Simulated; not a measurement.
How far a parabola holds: energy against volume of fcc Ir

Results of PBEsol (plane waves, PAW) for fcc Ir. Settings: plane-wave cutoff 520 eV, 24×24×24 k mesh, Fermi–Dirac smearing 0.05 eV, no spin polarisation, scalar-relativistic PAW data made under PBE. The cell has no free parameter but its volume, all volumes share cutoff and mesh, and the runs aren't spin-polarised. Energies are free energies at the run's smearing, counted from the lowest row; static lattice.

```
V (Å³/atom)  E (meV/atom)
-----------  ------------
13.488              29.34
13.769               7.02
14.050               0.00
14.331               6.55
14.612              25.12
14.893                  ?
```

The 5 complete rows are fitted with a parabola, E against V. With u = V - 14.1, the rows have u = -0.6120, -0.3310, -0.0500, 0.2310, 0.5120. Least squares gives E = 0.042 + 5.455·u + 86.254·u². Residuals (row less fit): 0.331, -0.666, 0.015, 0.645, -0.326; standard error 0.734 (degrees of freedom: 2). The fitted curve has its minimum at V = 14.1, where E = -0.04. Its curvature is d²E/dV² = 2 × 86.254 meV/Å⁶, so B = V0·d²E/dV² × 0.1602 = 389 GPa.

Problem. What does the fit predict for E at V = 14.893, and how far is the calculated value from it?

Solution. u = 0.7930, so E = 0.042 + 5.455 × 0.7930 + 86.254 × 0.7930² = 58.609 meV/atom. The calculation gives 54.33 meV/atom, 4.279 meV/atom below the prediction (7.9 % of the range of E in the table). The row lies outside the fitted rows, so this is an extrapolation. From the scatter of the fitted rows alone, a prediction at this place has a standard error of 1.736 meV/atom, so the miss is 2.5 times that.

The residuals are curvature that a parabola lacks, not noise. A solid that stiffens under compression and softens on expansion lies above the parabola at the compressed end and under it at the expanded end, as this row does. A third-order Birch-Murnaghan fit to the whole scan has B0 = 386 GPa. Only scans are tabulated whose curvature falls smoothly with volume, and where the parabola meets the shown rows within 5 % of their range and misses the end by 0.1 meV or more.

Measured, for comparison: bulk modulus 365 GPa (corrected for temperature and zero-point phonon effects; as tabulated in Levämäki et al. (2014), arXiv:1402.3671). Computed less measured: bulk modulus +6 %.

Spin–orbit coupling is not included.
